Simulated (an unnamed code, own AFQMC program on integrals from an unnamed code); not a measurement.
# SiC (singlet): quantum Monte Carlo beside coupled cluster at distance Si1–C2 = 5.494 Å, 6-31G, part 2 of 3

unnamed code, Gaussian basis, and an in-house AFQMC program on its integrals; all values are calculated; 6-31G, frozen cores. The steps go on from the part before.

**12. B2PLYP (unrestricted)**

in.yaml reads:

```yaml
crystal:
  periodic: [false, false, false]
  atoms:
    - {symbol: Si, position_ang: [0.000000, 0.000000, 0.000000]}
    - {symbol: C, position_ang: [0.000000, 0.000000, 5.494000]}
basis:
  gaussian: {orbitals: 6-31G}
magnetization: {spin_polarized: true, initial_magnetization: 0}
hamiltonian: {xc: {name: B2PLYP}}
correlation: {electrons: outside_noble_gas}
```

Launch:

```console
> dft run in.yaml --threads 1 --pin off --events-out ev --progress --plain --max-ram 8192MiB --backend cpu
```

Output (excerpt; [...] marks lines left out):

```text
Functional definition: B2PLYP
  name "B2PLYP"
  cite "Grimme, J. Chem. Phys. 124, 034108 (2006) doi:10.1063/1.2148954"
  cite "Becke, Phys. Rev. A 38, 3098 (1988) doi:10.1103/PhysRevA.38.3098"
  cite "Lee, Yang & Parr, Phys. Rev. B 37, 785 (1988) doi:10.1103/PhysRevB.37.785"
[...]
267 factors; integrals over basis functions are off by at most 1.6e-4 eV
[...]
mean field -8898.19351648 eV, -327.0025803184 hartree, gradient 8.1e-11 eV, S^2 2.001340; 16 other end points of the search recorded, 0 dependent functions left out
6 core orbitals not correlated: weight in the atoms' cores, before any rotation towards them, 1.000 or more for the frozen orbitals, at most 0.000 for the correlated occupied ones
reference -8898.19366710 eV, -327.0025858538 hartree; 4, 4 occupied and 12, 12 virtual orbitals, 267 factors
second order -1.32870473 eV of doubles, -0.00000000 eV of singles
Total energy: -8898.55241738 eV, -327.0157696833 hartree
```

It took 27 s on 1 thread of AMD EPYC 7R13 (Zen 3), shared host; peak memory 1.5 GiB.

From the report: ⟨S²⟩ of the determinant 2.001 (pure singlet: 0.00). The determinant is far from a pure spin state, so its energy mixes those of several spin states (harmless only where they are near-degenerate, as at dissociation).

**13. Phaseless AFQMC, CISD trial on RHF**

It reads the integrals that the CCSD(T) run on this determinant wrote.

Launch:

```console
> afqmc ham --method phaseless --trial cisd --walkers 4000 --populations 20 --least-time 60 --time-step 0.005 --steps-per-block 50 --equilibration-blocks 40 --max-blocks 4000 --target-error 0.00034 --factor-cut 1e-05 --seed 3442 --release-times 0.24,0.51,0.99,1.62,2.4 --release-step 0.03 --release-every 3 --taylor-order 6
```

Output:

```text
orbitals 16  electrons 4 4  factors 65 of 267
reference energy -326.35809166 Eh
CCSD correlation -0.10458210 Eh in 51 cycles, weight of the determinant in the CISD state 0.7021
energy of the start -326.462676 Eh
 block  time / (1/Eh)  mean weight  energy / Eh
     1     0.250  1.0001  -326.461394
     2     0.500  1.0000  -326.460993
     3     0.750  0.9999  -326.460994
     4     1.000  1.0000  -326.461135
     5     1.250  1.0000  -326.461361
     6     1.500  1.0001  -326.461541
     7     1.750  1.0000  -326.461714
     8     2.000  1.0000  -326.462029
     9     2.250  1.0000  -326.462223
    10     2.500  0.9999  -326.462403
    13     3.250  0.9996  -326.463135
    16     4.000  0.9996  -326.463187
    19     4.750  0.9998  -326.463513
    22     5.500  0.9996  -326.464210
    25     6.250  0.9998  -326.463840
    28     7.000  1.0000  -326.464451
    31     7.750  1.0002  -326.464191
    34     8.500  0.9999  -326.463867
    37     9.250  0.9998  -326.464735
    40    10.000  0.9997  -326.464217
    43    10.750  0.9992  -326.465123
    46    11.500  1.0001  -326.465979
    49    12.250  1.0000  -326.466847
    52    13.000  0.9998  -326.464869
    55    13.750  0.9995  -326.466440
    58    14.500  1.0007  -326.465441
    61    15.250  1.0003  -326.465036
    64    16.000  0.9999  -326.465953
    67    16.750  0.9998  -326.464348
    70    17.500  1.0001  -326.466863
    73    18.250  0.9998  -326.464988
    76    19.000  0.9998  -326.465964
    79    19.750  1.0001  -326.466777
    82    20.500  0.9996  -326.466489
    85    21.250  0.9998  -326.466000
    88    22.000  0.9996  -326.467010
    91    22.750  0.9997  -326.465093
    94    23.500  1.0000  -326.465581
    97    24.250  1.0002  -326.468205
   100    25.000  0.9998  -326.467958
   103    25.750  1.0001  -326.468722
   106    26.500  0.9998  -326.466888
   109    27.250  0.9989  -326.468181
   112    28.000  0.9999  -326.465652
   115    28.750  1.0002  -326.467839
   118    29.500  1.0001  -326.467566
   121    30.250  0.9997  -326.468120
   124    31.000  1.0000  -326.466618
   127    31.750  1.0005  -326.466688
   130    32.500  0.9997  -326.468474
error from the spread of 20 populations
released: time / (1/Eh)  energy / Eh  error  mean overlap
  0.24  -326.466965  0.000294  1.0016
  0.51  -326.467480  0.000282  1.0020
  0.99  -326.468412  0.000405  1.0066
  1.62  -326.468182  0.000495  1.0109
  2.40  -326.469302  0.000718  1.0169
energy -326.466454 +/- 0.000204 Eh
```

Hardware: 1 × NVIDIA H100 80GB HBM3 with 2 threads of AMD EPYC 7R13 (Zen 3), shared host.

Energy -8883.6048 ± 0.0055 eV. The run doesn't count as converged. Caveats: constraint bias not in the error; halves of the run differ; no end.

**14. Free-projection AFQMC, CISD trial on RHF (settings varied)**

It reads the integrals that the CCSD(T) run on this determinant wrote.

Launch:

```console
> afqmc ham --method free --trial cisd --walkers 100 --time-step 0.05 --max-blocks 60 --target-error 0.00136 --factor-cut 1e-05 --seed 1855 --times 0.0,0.2,0.4,0.8,1.2 --taylor-order 4
```

Output:

```text
orbitals 16  electrons 4 4  factors 65 of 267
reference energy -326.35809166 Eh
CCSD correlation -0.10458210 Eh in 51 cycles, weight of the determinant in the CISD state 0.7021
repeat  energy at the last time / Eh  error
    10  -326.469069  0.000933
    20  -326.467745  0.000609
    30  -326.467568  0.000585
time / (1/Eh)  energy / Eh  error  mean overlap
  0.00  -326.462566  0.000460  1.4236
  0.20  -326.464158  0.000495  1.4188
  0.40  -326.465506  0.000462  1.4121
  0.80  -326.466619  0.000545  1.4083
  1.20  -326.467674  0.000578  1.4021
energy -326.467674 +/- 0.000578 Eh
```

Energy -8883.6380 ± 0.0157 eV. Caveats: remainder of the start not in the error; no end.

**15. UHF**

in.yaml, as its differences from that of step 12:

```diff
@@ -8,3 +8,3 @@
 magnetization: {spin_polarized: true, initial_magnetization: 0}
-hamiltonian: {xc: {name: B2PLYP}}
-correlation: {electrons: outside_noble_gas}
+hamiltonian: {xc: hf}
+output: {orbitals: {seedname: orbitals}}
```

Launch:

```console
> dft run in.yaml --threads 1 --pin off --events-out ev --progress --plain --max-ram 24576MiB --backend cuda --devices 0, --max-vram 18GiB
```

Output (excerpt; [...] marks lines left out):

```text
Functional definition: HF
  name "HF"
  cite "Fock, Z. Phys. 61, 126 (1930) doi:10.1007/BF01340294"
  parent pbe
[...]
267 factors; integrals over basis functions are off by at most 1.6e-4 eV
[...]
mean field -8884.69295503 eV, -326.5064438361 hartree, gradient 2.2e-6 eV, S^2 2.002049; 16 other end points of the search recorded, 0 dependent functions left out
reference -8884.69295503 eV, -326.5064438361 hartree; 10, 10 occupied and 12, 12 virtual orbitals, 267 factors
Total energy: -8884.69295503 eV, -326.5064438361 hartree
```

Wall time 21 s (1 × NVIDIA H100 80GB HBM3 with 1 thread of AMD EPYC 7R13 (Zen 3), shared host); peak host memory 1.5 GiB.

From the report: ⟨S²⟩ of the determinant 2.002 (pure singlet: 0.00). The determinant is far from a pure spin state, so its energy mixes those of several spin states (harmless only where they are near-degenerate, as at dissociation).

**16. CCSD(T) on UHF**

in.yaml, as its differences from that of step 15:

```diff
@@ -8,3 +8,2 @@
 magnetization: {spin_polarized: true, initial_magnetization: 0}
-hamiltonian: {xc: hf}
-output: {orbitals: {seedname: orbitals}}
+correlation: {method: ccsd_t, electrons: outside_noble_gas, hamiltonian_folder: ham}
```

The command is unchanged.

Output (excerpt; [...] marks lines left out):

```text
Functional definition: HF
  name "HF"
  cite "Fock, Z. Phys. 61, 126 (1930) doi:10.1007/BF01340294"
  parent pbe
[...]
267 factors; integrals over basis functions are off by at most 1.6e-4 eV
[...]
mean field -8884.69295503 eV, -326.5064438361 hartree, gradient 2.1e-10 eV, S^2 2.002049; 54 other end points of the search recorded, 0 dependent functions left out
[...]
6 core orbitals not correlated: weight in the atoms' cores, before any rotation towards them, 1.000 or more for the frozen orbitals, at most 0.000 for the correlated occupied ones
reference -8884.69295503 eV, -326.5064438361 hartree; 4, 4 occupied and 12, 12 virtual orbitals, 267 factors
second order -1.03349135 eV of doubles, -0.00000000 eV of singles
cycle   1  -1.64564685 eV  change   -7.0e-7 eV  update   5.6e-6
perturbative correction -0.01242811 eV, -0.0004567245 hartree
Total energy: -8886.35102998 eV, -326.5673769668 hartree
```

It took 62 s on 1 × NVIDIA H100 80GB HBM3 with 1 thread of AMD EPYC 7R13 (Zen 3), shared host; peak host memory 1.5 GiB.

From the report: ⟨S²⟩ of the determinant 2.002 (pure singlet: 0.00); correlation -1.6581 eV; T1 0.004; largest double amplitude 0.13. The determinant is far from a pure spin state, so its energy mixes those of several spin states (harmless only where they are near-degenerate, as at dissociation).

This run also writes the integrals to the folder ham.

**17. Full CI in the symmetry of the determinant**

in.yaml reads:

```yaml
crystal:
  periodic: [false, false, false]
  atoms:
    - {symbol: Si, position_ang: [0.000000, 0.000000, 0.000000]}
    - {symbol: C, position_ang: [0.000000, 0.000000, 5.494000]}
basis:
  gaussian: {orbitals: 6-31G, occupation: {up: {"A1": 6, "B1": 2, "B2": 2}, down: {"A1": 7, "B1": 2, "B2": 1}}}
correlation: {method: fci, electrons: outside_noble_gas}
```

Same command.

Output:

```text
Functional definition: HF
  name "HF"
  cite "Fock, Z. Phys. 61, 126 (1930) doi:10.1007/BF01340294"
  parent pbe
  exchange = exact_x
  correlation = 0
426 factors; integrals over basis functions are off by at most 5.4e-8 eV
Error: restricted determinants cannot hold 6 alpha and 7 beta electrons in irrep 0 (counted from 0)
```

It took 14 s on 1 × NVIDIA H100 80GB HBM3 with 1 thread of AMD EPYC 7R13 (Zen 3), shared host; peak host memory 1.5 GiB.

The run was refused; it gives no energy for the table.

(Part 2 of 3 ends here.)
